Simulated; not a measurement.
A calculation on zinc-blende ZnS returned lattice constant a 5.542 Å, bulk modulus 60.4 GPa, cohesive energy 2.42 eV/atom.

For reference: lattice constant a 5.41 Å (measured, room temperature, not corrected to a static lattice; as tabulated in Albrecht et al. (1997), arXiv:cond-mat/9706128); bulk modulus 77.1 GPa (measured, temperature not stated, no zero-point or thermal correction, our sources range from 74.5 to 77.1; as tabulated in Toher et al. (2017), arXiv:1611.05714); cohesive energy 3.21 eV/atom (measured, zero-point energy (9/8 kB θD) added and atomic spin-orbit splittings removed, spin-orbit-averaged atoms; as tabulated in Albrecht et al. (1997), arXiv:cond-mat/9706128).

Which level of theory produced these numbers?
A) B3LYP (VWN-RPA form)
B) r²SCAN+rVV10
C) BLYP
D) PBEsol-D3(BJ)

C, BLYP

The others give: r²SCAN+rVV10 5.368 Å, 81.4 GPa, 3.35 eV/atom; B3LYP (VWN-RPA form) 5.495 Å, 68.3 GPa, 2.59 eV/atom; PBEsol-D3(BJ) 5.307 Å, 84.4 GPa, 3.57 eV/atom.

Unless a cell is named, each level is at its own relaxed cell (B3LYP (VWN-RPA form) 20.74, BLYP 21.27, PBEsol-D3(BJ) 18.69, r²SCAN+rVV10 19.34 Å³/atom).

The program's density-functional and Hartree–Fock values are scalar-relativistic unless marked +SOC, with PAW data made under PBE.
